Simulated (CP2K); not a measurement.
# C2H2F2 (vinylidene fluoride) at PBE/DZVP-MOLOPT-SR-GTH (core potential)

What is the energy change on altering one bond length of C2H2F2 (vinylidene fluoride) at PBE/DZVP-MOLOPT-SR-GTH (core potential)? 

The calculation is run with CP2K 2026.2.

1 further run of the same task is left out (set aside as unsound or not needed).

**Measured values to compare with.**

From NIST CCCBDB, for the gas: dipole moment 1.38 D.

How close the calculation comes is told below.

## (1) The molecule

The species is C2H2F2 (6 atoms), meant as a singlet with charge 0. SMILES: `C=C(F)F`. Geometry: relaxed at PBE0-D4/def2-TZVP.

Bond lengths: C1–C2 1.315 Å, C2–F3 1.313 Å, C2–F4 1.313 Å, C1–H5 1.079 Å, C1–H6 1.079 Å. Angles: C1–C2–F3 125.2°, C1–C2–F4 125.2°, F3–C2–F4 109.6°, C2–C1–H5 119.7°, C2–C1–H6 119.7°, H5–C1–H6 120.6°.

## (2) A single-point energy at PBE/DZVP-MOLOPT-SR-GTH (core potential)

Contents of calc.inp:

```
&GLOBAL
  PROJECT_NAME calc
  RUN_TYPE ENERGY
  PRINT_LEVEL MEDIUM
&END GLOBAL

&FORCE_EVAL
  METHOD QUICKSTEP
  &DFT
    BASIS_SET_FILE_NAME BASIS_MOLOPT
    POTENTIAL_FILE_NAME GTH_POTENTIALS
    &QS
      METHOD GPW
      EPS_DEFAULT 1.0E-10
    &END QS
    &MGRID
      CUTOFF 400
      REL_CUTOFF 50
      NGRIDS 4
    &END MGRID
    &POISSON
      PERIODIC NONE
      POISSON_SOLVER MULTIPOLE
    &END POISSON
    &SCF
      SCF_GUESS ATOMIC
      EPS_SCF 1.0E-06
      MAX_SCF 30
      &OT
        MINIMIZER DIIS
        PRECONDITIONER FULL_SINGLE_INVERSE
      &END OT
      &OUTER_SCF
        EPS_SCF 1.0E-06
        MAX_SCF 8
      &END OUTER_SCF
    &END SCF
    &XC
      &XC_FUNCTIONAL PBE
      &END XC_FUNCTIONAL
    &END XC
    &PRINT
      &MOMENTS
        PERIODIC F
        REFERENCE COM
        MAX_MOMENT 1
      &END MOMENTS
      &MO_CUBES
        NLUMO 1
        NHOMO -1
        WRITE_CUBE F
      &END MO_CUBES
      &HIRSHFELD OFF
      &END HIRSHFELD
    &END PRINT
  &END DFT
  &SUBSYS
    &CELL
      ABC 8.7 9.7 10.1
      PERIODIC NONE
    &END CELL
    &COORD
      SCALED T
      C    0.48014943   0.55563402   0.44019802
      C    0.50554023   0.46639691   0.53569307
      F    0.44118391   0.46959278   0.65326733
      F    0.59912644   0.36046907   0.52805941
      H    0.53878161   0.54425258   0.34673267
      H    0.40087356   0.63953093   0.45605941
    &END COORD
    &KIND C
      BASIS_SET DZVP-MOLOPT-SR-GTH-q4
      POTENTIAL GTH-PBE-q4
    &END KIND
    &KIND F
      BASIS_SET DZVP-MOLOPT-SR-GTH-q7
      POTENTIAL GTH-PBE-q7
    &END KIND
    &KIND H
      BASIS_SET DZVP-MOLOPT-SR-GTH-q1
      POTENTIAL GTH-PBE-q1
    &END KIND
  &END SUBSYS
&END FORCE_EVAL
```

The run is started by

```console
$ OMP_NUM_THREADS=1 cp2k.psmp -i calc.inp > calc.out 2>&1
```

Standard output:

```text
CP2K| version string:                                       CP2K version 2026.2
[...]
 GLOBAL| Method name                                                        CP2K
[...]
 GLOBAL| Run type                                                         ENERGY
[...]
 DFT| Spin restricted Kohn-Sham (RKS) calculation                            RKS
 DFT| Multiplicity                                                             1
[...]
 DFT| Charge                                                                   0
[...]
 FUNCTIONAL| PBE:
 QS| Method:                                                                 GPW
[...]
 QS| Density cutoff [a.u.]:                                                200.0
[...]
 QS| Relative density cutoff [a.u.]:                                        25.0
[...]
                             - Atoms:                                          6
[...]
                             - Spherical basis functions:                     62
[...]
 Number of electrons:                                                         24
[...]
     1 OT DIIS     0.80E-01    1.7     0.21800599       -57.5080045413 -5.75E+01
[...]
     5 OT DIIS     0.80E-01    1.7     0.00000098       -61.0205604867 -4.74E-10
  *** SCF run converged in     5 steps ***
[...]
  Overlap energy of the core charge distribution:               0.00000221545031
  Self energy of the core charge distribution:               -158.11582921599489
  Core Hamiltonian energy:                                     45.67406795306791
  Hartree energy:                                              64.92893140955887
  Exchange-correlation energy:                                -13.50773284881015
  Total energy:                                               -61.02056048672794
[...]
                     Mulliken Population Analysis
 #  Atom  Element  Kind  Atomic population                           Net charge
       1     C        1          4.146306                             -0.146306
       2     C        1          3.745271                              0.254729
       3     F        2          7.116518                             -0.116518
       4     F        2          7.116669                             -0.116669
       5     H        3          0.937650                              0.062350
       6     H        3          0.937586                              0.062414
 # Total charge                             24.000000                 -0.000000
[...]
  Dipole moment [Debye]
    X= -0.1845985E+00 Y=  0.7217025E+00 Z= -0.8048915E+00  Total=      1.0967139
[...]
 HOMO - LUMO gap [eV] :    5.961211
 ENERGY| Total FORCE_EVAL ( QS ) energy [hartree]            -61.020560486727945
[...]
```

It took 61 s on 1 thread of Intel Xeon Platinum 8259CL at 2.50GHz (Skylake/Cascade Lake), shared host; peak memory 0.74 GiB.

## (3) The distorted shape

Contents of qs.inp:

```
&GLOBAL
  PROJECT qs
  RUN_TYPE ENERGY
  PRINT_LEVEL MEDIUM
&END GLOBAL

&FORCE_EVAL
  METHOD QUICKSTEP
  &DFT
    BASIS_SET_FILE_NAME BASIS_MOLOPT
    POTENTIAL_FILE_NAME GTH_POTENTIALS
    CHARGE 0
    MULTIPLICITY 1
    &QS
      METHOD GPW
      EPS_DEFAULT 1.0E-10
    &END QS
    &MGRID
      CUTOFF 400
      REL_CUTOFF 50
      NGRIDS 4
    &END MGRID
    &POISSON
      PERIODIC NONE
      POISSON_SOLVER MULTIPOLE
    &END POISSON
    &SCF
      SCF_GUESS ATOMIC
      EPS_SCF 1.0E-06
      MAX_SCF 50
      &OT ON
        MINIMIZER DIIS
        PRECONDITIONER FULL_ALL
      &END OT
      &OUTER_SCF
        EPS_SCF 1.0E-06
        MAX_SCF 5
      &END OUTER_SCF
    &END SCF
    &XC
      &XC_FUNCTIONAL PBE
      &END XC_FUNCTIONAL
    &END XC
    &PRINT
      &MOMENTS
        PERIODIC F
        REFERENCE COM
        MAX_MOMENT 1
      &END MOMENTS
      &MO_CUBES
        NLUMO 3
        NHOMO -1
        WRITE_CUBE F
      &END MO_CUBES
      &HIRSHFELD OFF
      &END HIRSHFELD
    &END PRINT
  &END DFT
  &SUBSYS
    &CELL
      ABC [angstrom] 8.7 9.7 10.5
      PERIODIC NONE
    &END CELL
    &COORD
      C      0.052064     0.461700    -0.900636
      C      0.272964    -0.403900     0.063864
      F     -0.454900    -0.363600     1.607600
      F      1.087164    -1.431400    -0.013236
      H      0.562164     0.351300    -1.844636
      H     -0.637636     1.275500    -0.740436
    &END COORD
    &TOPOLOGY
      &CENTER_COORDINATES
      &END CENTER_COORDINATES
    &END TOPOLOGY
    &KIND C
      BASIS_SET DZVP-MOLOPT-SR-GTH-q4
      POTENTIAL GTH-PBE-q4
    &END KIND
    &KIND F
      BASIS_SET DZVP-MOLOPT-SR-GTH-q7
      POTENTIAL GTH-PBE-q7
    &END KIND
    &KIND H
      BASIS_SET DZVP-MOLOPT-SR-GTH-q1
      POTENTIAL GTH-PBE-q1
    &END KIND
  &END SUBSYS
&END FORCE_EVAL
```

The run is started by

```console
$ OMP_NUM_THREADS=1 cp2k.psmp -i qs.inp -o qs.out
```

Standard output:

```text
CP2K| version string:                                       CP2K version 2026.2
[...]
 GLOBAL| Method name                                                        CP2K
[...]
 GLOBAL| Run type                                                         ENERGY
[...]
 DFT| Spin restricted Kohn-Sham (RKS) calculation                            RKS
 DFT| Multiplicity                                                             1
[...]
 DFT| Charge                                                                   0
[...]
 FUNCTIONAL| PBE:
 QS| Method:                                                                 GPW
[...]
 QS| Density cutoff [a.u.]:                                                200.0
[...]
 QS| Relative density cutoff [a.u.]:                                        25.0
[...]
                             - Atoms:                                          6
[...]
                             - Spherical basis functions:                     62
[...]
 Number of electrons:                                                         24
[...]
     1 OT DIIS     0.15E+00    1.5     0.23884253       -58.0980992136 -5.81E+01
[...]
    31 OT DIIS     0.15E+00    1.8     0.00000066       -60.9735112189 -5.68E-11
  *** SCF run converged in    31 steps ***
[...]
  Overlap energy of the core charge distribution:               0.00000220864234
  Self energy of the core charge distribution:               -158.11582921599489
  Core Hamiltonian energy:                                     45.09696570463284
  Hartree energy:                                              65.39618555706581
  Exchange-correlation energy:                                -13.35083547326753
  Total energy:                                               -60.97351121892144
[...]
                     Mulliken Population Analysis
 #  Atom  Element  Kind  Atomic population                           Net charge
       1     C        1          4.091581                             -0.091581
       2     C        1          3.693827                              0.306173
       3     F        2          7.298744                             -0.298744
       4     F        2          7.061875                             -0.061875
       5     H        3          0.926849                              0.073151
       6     H        3          0.927124                              0.072876
 # Total charge                             24.000000                  0.000000
[...]
  Dipole moment [Debye]
    X=  0.5546245E+00 Y=  0.8344099E+00 Z= -0.2620312E+01  Total=      2.8053313
[...]
 HOMO - LUMO gap [eV] :    4.700590
 ENERGY| Total FORCE_EVAL ( QS ) energy [hartree]            -60.973511218921438
[...]
```

It took 55 s on 1 thread of Intel Xeon Platinum 8259CL at 2.50GHz (Skylake/Cascade Lake), shared host; peak memory 0.75 GiB.

## (4) Results

At PBE/DZVP-MOLOPT-SR-GTH (core potential):

| quantity | value |
| --- | --- |
| first shape: total energy | -61.02056 Eh |
| first shape: dipole moment | 1.10 D |
| first shape: HOMO energy | -6.42 eV |
| first shape: LUMO energy | -0.46 eV |
| first shape: HOMO–LUMO gap | 5.96 eV |
| distorted shape: total energy | -60.97351 Eh |
| distorted shape: dipole moment | 2.81 D |
| distorted shape: HOMO energy | -7.22 eV |
| distorted shape: LUMO energy | -2.52 eV |
| distorted shape: HOMO–LUMO gap | 4.70 eV |
| energy change with the C2–F3 bond stretched from 1.313 to 1.707 Å | 1.280 eV |

With the C2–F3 bond stretched from 1.313 to 1.707 Å the energy rises by 1.28 eV (30 kcal/mol). The first shape isn't relaxed at this level, so the change isn't measured from a minimum. The measured dipole moment is 1.38 D (NIST CCCBDB); the computed value is 0.28 D (21 %) too low.
